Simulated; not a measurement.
# SiF− (singlet): one geometry, many settings, part 2 of 2

Gaussian basis; the settings change from run to run. The steps go on from the part before.

### 7 CCSD on RHF/STO-3G

Contents of in.yaml:

```yaml
crystal:
  periodic: [false, false, false]
  atoms:
    - {symbol: Si, position_ang: [0.000000, 0.000000, 0.000000]}
    - {symbol: F, position_ang: [0.000000, 0.000000, 1.691600]}
basis:
  gaussian: {orbitals: STO-3G}
total_charge: -1
magnetization: {spin_polarized: false}
correlation: {method: ccsd, electrons: outside_noble_gas, diis_vectors: 2}
output: {forces: true}
```

Run with:

```sh
$ dft run in.yaml --threads 1 --pin off --events-out ev --progress --plain --max-ram 2393MiB
```

Output:

```text
Functional definition: HF
  name "HF"
  cite "Fock, Z. Phys. 61, 126 (1930) doi:10.1007/BF01340294"
  parent pbe
  exchange = exact_x
  correlation = 0
163 factors; integrals over basis functions are off by at most 1.9e-5 eV
mean field evaluation 1: about -10428.2057 eV, gradient 1.0e1 eV
mean field evaluation 2: about -10428.2413 eV, gradient 1.0e1 eV
mean field evaluation 4: about -10428.6684 eV, gradient 6.5e-1 eV
mean field evaluation 8: about -10428.6730 eV, gradient 2.1e-6 eV
mean field evaluation 16: about -10428.6421 eV, gradient 3.8e0 eV
mean field evaluation 32: about -10428.6760 eV, gradient 1.1e-1 eV
mean field -10428.67296378 eV, -383.2466626106 hartree, gradient 2.1e-6 eV, S^2 0.000000; 2 other end points of the search recorded, 0 dependent functions left out; unrestricted orbitals would lower it
unrestricted determinant -10430.07641581 eV, -383.2982385213 hartree, S^2 1.0000
6 core orbitals not correlated: weight in the atoms' cores, before any rotation towards them, 1.000 or more for the frozen orbitals, at most 0.000 for the correlated occupied ones
reference -10428.67296378 eV, -383.2466626106 hartree; 6, 6 occupied and 2, 2 virtual orbitals, 163 factors
second order -0.84807589 eV of doubles, -0.00000000 eV of singles
cycle   1  -0.98248634 eV  change   -1.3e-1 eV  update   6.7e-2
cycle   2  -1.10242156 eV  change   -1.2e-1 eV  update   3.0e-2
cycle   3  -1.14623789 eV  change   -4.4e-2 eV  update   2.2e-2
cycle   4  -1.15460670 eV  change   -8.4e-3 eV  update   1.7e-2
cycle   5  -1.18693522 eV  change   -3.2e-2 eV  update   1.6e-2
cycle   6  -1.23687432 eV  change   -5.0e-2 eV  update   1.4e-2
cycle   7  -1.30134726 eV  change   -6.4e-2 eV  update   1.0e-2
cycle   8  -1.33140655 eV  change   -3.0e-2 eV  update   5.2e-3
cycle   9  -1.32707046 eV  change    4.3e-3 eV  update   2.5e-3
cycle  10  -1.33087154 eV  change   -3.8e-3 eV  update   1.6e-3
cycle  11  -1.32885812 eV  change    2.0e-3 eV  update   3.8e-4
cycle  12  -1.32791686 eV  change    9.4e-4 eV  update   1.3e-4
cycle  13  -1.32772330 eV  change    1.9e-4 eV  update   3.0e-5
cycle  14  -1.32774447 eV  change   -2.1e-5 eV  update   1.1e-5
cycle  15  -1.32774222 eV  change    2.2e-6 eV  update   5.9e-6
cycle  16  -1.32774901 eV  change   -6.8e-6 eV  update   1.9e-6
cycle  17  -1.32775351 eV  change   -4.5e-6 eV  update   9.2e-7
WARN: these amplitudes may be one of several solutions (largest doubles amplitude 0.67, level shift 0.00 eV)
the calculation of the forces begins
WARN: the method's energy lies above the unrestricted determinant's, so it is not that of the lowest state
Total energy: -10430.00071729 eV, -383.2954566520 hartree
Atom 0 at     0.000000     0.000000     0.000000 Å, force    -0.000000     0.000000    -1.572417 eV/Å
Atom 1 at     0.000000     0.000000     1.691600 Å, force    -0.000000    -0.000000     1.572417 eV/Å
Dipole moment:     0.000000     0.000000     0.304810 e Å
```

Wall time 0.21 s (1 thread of Arm Neoverse V1, shared host).

From the report: correlation -1.3278 eV; T1 0.014; largest double amplitude 0.67. The report flags that the cluster equations may have other roots.

### 8 CCSDT on RHF/6-31++G**

Contents of in.yaml:

```yaml
crystal:
  periodic: [false, false, false]
  atoms:
    - {symbol: Si, position_ang: [0.000000, 0.000000, 0.000000]}
    - {symbol: F, position_ang: [0.000000, 0.000000, 1.691600]}
basis:
  gaussian: {orbitals: "6-31++G**"}
total_charge: -1
magnetization: {spin_polarized: false}
correlation: {method: ccsdt, electrons: valence}
```

Launched as before.

Output:

```text
Functional definition: HF
  name "HF"
  cite "Fock, Z. Phys. 61, 126 (1930) doi:10.1007/BF01340294"
  parent pbe
  exchange = exact_x
  correlation = 0
613 factors; integrals over basis functions are off by at most 2.3e-7 eV
mean field evaluation 1: about -10563.8705 eV, gradient 3.4e1 eV
mean field evaluation 2: about -10563.8367 eV, gradient 3.4e1 eV
mean field evaluation 4: about -10566.7170 eV, gradient 2.7e0 eV
mean field evaluation 8: about -10566.7442 eV, gradient 4.1e-4 eV
mean field evaluation 16: about -10566.6915 eV, gradient 2.6e0 eV
mean field evaluation 32: about -10563.3484 eV, gradient 8.2e0 eV
mean field evaluation 64: about -10559.3628 eV, gradient 4.8e-2 eV
mean field evaluation 96: about -10566.8434 eV, gradient 2.7e-1 eV
mean field -10566.74415743 eV, -388.3206853890 hartree, gradient 1.3e-6 eV, S^2 0.000000; 3 other end points of the search recorded, 0 dependent functions left out; unrestricted orbitals would lower it
6 core orbitals not correlated: weight in the atoms' cores, before any rotation towards them, 1.000 or more for the frozen orbitals, at most 0.000 for the correlated occupied ones
reference -10566.74415743 eV, -388.3206853890 hartree; 6, 6 occupied and 30, 30 virtual orbitals, 613 factors
second order -6.91543912 eV of doubles, -0.00000000 eV of singles
cycle   1  -6.99709199 eV  change   -8.2e-2 eV  update   1.1e-1
cycle   2  -7.34033105 eV  change   -3.4e-1 eV  update   6.1e-2
cycle   3  -7.56573252 eV  change   -2.3e-1 eV  update   3.2e-2
cycle   4  -7.56823718 eV  change   -2.5e-3 eV  update   1.6e-2
cycle   5  -7.55644164 eV  change    1.2e-2 eV  update   1.4e-2
cycle   6  -7.56167564 eV  change   -5.2e-3 eV  update   1.3e-2
cycle   7  -7.57354880 eV  change   -1.2e-2 eV  update   1.2e-2
cycle   8  -7.58781402 eV  change   -1.4e-2 eV  update   1.2e-2
cycle   9  -7.61609146 eV  change   -2.8e-2 eV  update   1.1e-2
cycle  10  -7.67088210 eV  change   -5.5e-2 eV  update   7.9e-3
cycle  11  -7.66629813 eV  change    4.6e-3 eV  update   4.4e-3
cycle  12  -7.66915793 eV  change   -2.9e-3 eV  update   2.9e-3
cycle  13  -7.67237853 eV  change   -3.2e-3 eV  update   1.2e-3
cycle  14  -7.67221306 eV  change    1.7e-4 eV  update   7.6e-4
cycle  15  -7.67145970 eV  change    7.5e-4 eV  update   4.8e-4
cycle  16  -7.67188296 eV  change   -4.2e-4 eV  update   2.5e-4
cycle  17  -7.67211485 eV  change   -2.3e-4 eV  update   1.6e-4
cycle  18  -7.67209561 eV  change    1.9e-5 eV  update   7.9e-5
cycle  19  -7.67203963 eV  change    5.6e-5 eV  update   4.8e-5
cycle  20  -7.67195542 eV  change    8.4e-5 eV  update   2.9e-5
cycle  21  -7.67193335 eV  change    2.2e-5 eV  update   1.2e-5
cycle  22  -7.67192205 eV  change    1.1e-5 eV  update   6.6e-6
cycle  23  -7.67192695 eV  change   -4.9e-6 eV  update   3.3e-6
cycle  24  -7.67192804 eV  change   -1.1e-6 eV  update   1.5e-6
cycle  25  -7.67192809 eV  change   -5.1e-8 eV  update   9.8e-7
WARN: these amplitudes may be one of several solutions (largest doubles amplitude 0.60, level shift 0.00 eV)
Total energy: -10574.41608551 eV, -388.6026235460 hartree
```

It took 5.5 s on 1 thread of Arm Neoverse V1, shared host.

From the report: correlation -7.6719 eV; T1 0.015; largest double amplitude 0.60. The report flags that the cluster equations may have other roots.

### 9 CCSDT on RHF/6-31G

Contents of in.yaml:

```yaml
crystal:
  periodic: [false, false, false]
  atoms:
    - {symbol: Si, position_ang: [0.000000, 0.000000, 0.000000]}
    - {symbol: F, position_ang: [0.000000, 0.000000, 1.691600]}
basis:
  gaussian: {orbitals: 6-31G}
total_charge: -1
magnetization: {spin_polarized: false}
correlation: {method: ccsdt, electrons: outside_noble_gas}
scf: {lower_state_search: light}
output: {forces: true}
```

Same command.

Output:

```text
Functional definition: HF
  name "HF"
  cite "Fock, Z. Phys. 61, 126 (1930) doi:10.1007/BF01340294"
  parent pbe
  exchange = exact_x
  correlation = 0
391 factors; integrals over basis functions are off by at most 3.4e-8 eV
mean field evaluation 1: about -10563.4093 eV, gradient 2.8e1 eV
mean field evaluation 2: about -10563.4225 eV, gradient 2.8e1 eV
mean field evaluation 4: about -10564.9355 eV, gradient 1.4e0 eV
mean field evaluation 8: about -10564.9474 eV, gradient 6.0e-5 eV
mean field evaluation 16: about -10564.9261 eV, gradient 1.4e0 eV
mean field evaluation 32: about -10564.9120 eV, gradient 2.3e0 eV
mean field -10564.94739851 eV, -388.2546557168 hartree, gradient 1.2e-6 eV, S^2 0.000000; 2 other end points of the search recorded, 0 dependent functions left out; unrestricted orbitals would lower it
6 core orbitals not correlated: weight in the atoms' cores, before any rotation towards them, 1.000 or more for the frozen orbitals, at most 0.000 for the correlated occupied ones
reference -10564.94739851 eV, -388.2546557168 hartree; 6, 6 occupied and 10, 10 virtual orbitals, 391 factors
second order -4.28734956 eV of doubles, -0.00000000 eV of singles
cycle   1  -4.32209118 eV  change   -3.5e-2 eV  update   8.1e-2
cycle   2  -4.51061713 eV  change   -1.9e-1 eV  update   4.3e-2
cycle   3  -4.61914647 eV  change   -1.1e-1 eV  update   2.5e-2
cycle   4  -4.62409848 eV  change   -5.0e-3 eV  update   1.5e-2
cycle   5  -4.62432800 eV  change   -2.3e-4 eV  update   1.3e-2
cycle   6  -4.62945384 eV  change   -5.1e-3 eV  update   1.3e-2
cycle   7  -4.65110682 eV  change   -2.2e-2 eV  update   1.3e-2
cycle   8  -4.69655713 eV  change   -4.5e-2 eV  update   1.2e-2
cycle   9  -4.76696549 eV  change   -7.0e-2 eV  update   8.4e-3
cycle  10  -4.75610985 eV  change    1.1e-2 eV  update   3.0e-3
cycle  11  -4.76312026 eV  change   -7.0e-3 eV  update   1.8e-3
cycle  12  -4.76498004 eV  change   -1.9e-3 eV  update   6.6e-4
cycle  13  -4.76424867 eV  change    7.3e-4 eV  update   3.7e-4
cycle  14  -4.76541564 eV  change   -1.2e-3 eV  update   1.8e-4
cycle  15  -4.76522151 eV  change    1.9e-4 eV  update   7.2e-5
cycle  16  -4.76510220 eV  change    1.2e-4 eV  update   3.2e-5
cycle  17  -4.76522507 eV  change   -1.2e-4 eV  update   2.4e-5
cycle  18  -4.76523043 eV  change   -5.4e-6 eV  update   6.3e-6
cycle  19  -4.76522843 eV  change    2.0e-6 eV  update   2.6e-6
cycle  20  -4.76522991 eV  change   -1.5e-6 eV  update   1.3e-6
cycle  21  -4.76523010 eV  change   -1.9e-7 eV  update   7.0e-7
WARN: these amplitudes may be one of several solutions (largest doubles amplitude 0.89, level shift 0.00 eV)
the calculation of the forces begins
Total energy: -10569.71262862 eV, -388.4297746931 hartree
Atom 0 at     0.000000     0.000000     0.000000 Å, force    -0.000000     0.000000    -2.590436 eV/Å
Atom 1 at     0.000000     0.000000     1.691600 Å, force     0.000000    -0.000000     2.590436 eV/Å
Dipole moment:     0.000000    -0.000000     0.239923 e Å
```

Run time: 1.5 s. Hardware: 1 thread of Arm Neoverse V1, shared host.

From the report: correlation -4.7652 eV; T1 0.013; largest double amplitude 0.89. The report flags that the cluster equations may have other roots.

### 10 HF/STO-3G

Contents of in.yaml:

```yaml
crystal:
  periodic: [false, false, false]
  atoms:
    - {symbol: Si, position_ang: [0.000000, 0.000000, 0.000000]}
    - {symbol: F, position_ang: [0.000000, 0.000000, 1.691600]}
basis:
  gaussian: {orbitals: STO-3G}
total_charge: -1
magnetization: {spin_polarized: true, initial_magnetization: 0}
hamiltonian: {xc: hf}
output: {forces: true, orbitals: {seedname: orbitals}}
```

Launched as before.

Output:

```text
Functional definition: HF
  name "HF"
  cite "Fock, Z. Phys. 61, 126 (1930) doi:10.1007/BF01340294"
  parent pbe
  exchange = exact_x
  correlation = 0
163 factors; integrals over basis functions are off by at most 1.9e-5 eV
mean field evaluation 1: about -10428.2057 eV, gradient 7.3e0 eV
mean field evaluation 2: about -10428.2413 eV, gradient 7.3e0 eV
mean field evaluation 4: about -10428.6684 eV, gradient 4.6e-1 eV
mean field evaluation 8: about -10428.6730 eV, gradient 1.5e-6 eV
mean field evaluation 16: about -10430.0764 eV, gradient 1.4e-5 eV
mean field evaluation 32: about -10430.0764 eV, gradient 1.9e-5 eV
mean field -10430.07641581 eV, -383.2982385213 hartree, gradient 1.6e-5 eV, S^2 1.000000; 3 other end points of the search recorded, 0 dependent functions left out
the calculation of the forces begins
reference -10430.07641581 eV, -383.2982385213 hartree; 12, 12 occupied and 2, 2 virtual orbitals, 163 factors
Total energy: -10430.07641581 eV, -383.2982385213 hartree
Atom 0 at     0.000000     0.000000     0.000000 Å, force     0.000000    -0.000000    -1.201756 eV/Å
Atom 1 at     0.000000     0.000000     1.691600 Å, force    -0.000000     0.000000     1.201756 eV/Å
Dipole moment:     0.000000    -0.000000     0.238702 e Å
```

It took 0.12 s on 1 thread of Arm Neoverse V1, shared host.

From the report: ⟨S²⟩ of the determinant 1.000 (pure singlet: 0.00). The determinant of HF (⟨S²⟩ 1.00) is far from a pure spin state, so its energy mixes those of several spin states; that is harmless only where they are near-degenerate.

### 11 All runs side by side

 † marks a result that the program doubts.

```csv
level,correlated,functions,energy (eV),time
MP2 on RHF/6-31G*,valence,34,-10572.3528,0.36 s
"CASCI(2,4)/def2-SVP (excited root 1 of an average)",,32,-10561.6514,0.18 s
CCSDT(Q) on RHF/def2-mTZVP †,valence,41,-10575.9443,6 s
CCSDT(Q)/STO-3G (on PBE orbitals) †,outside noble gas,14,-10431.5777,3.3 s
MP2 on RHF/STO-3G,outside noble gas,14,-10429.5292,0.09 s
CCSD on RHF/STO-3G †,outside noble gas,14,-10430.0007,0.21 s
CCSDT on RHF/6-31++G** †,valence,42,-10574.4161,5.5 s
CCSDT on RHF/6-31G †,outside noble gas,22,-10569.7126,1.5 s
HF/STO-3G,,14,-10430.0764,0.12 s
```

### 12 What came out

What follows sums up all 2 parts.

| quantity | value |
| --- | --- |
| runs | 9 |
| quickest | MP2 on RHF/STO-3G, 0.09 s |
| slowest | CCSDT(Q) on RHF/def2-mTZVP †, 6 s |

**Reading.** Total energies in different bases, with other cores or another treatment of relativity can't be set against each other. CCSDT(Q) on RHF/def2-mTZVP † took 67 times as long as MP2 on RHF/STO-3G; the jobs differ in more than the method.

The anion's highest level is positive in at least one run, so there the basis alone may hold the extra electron.
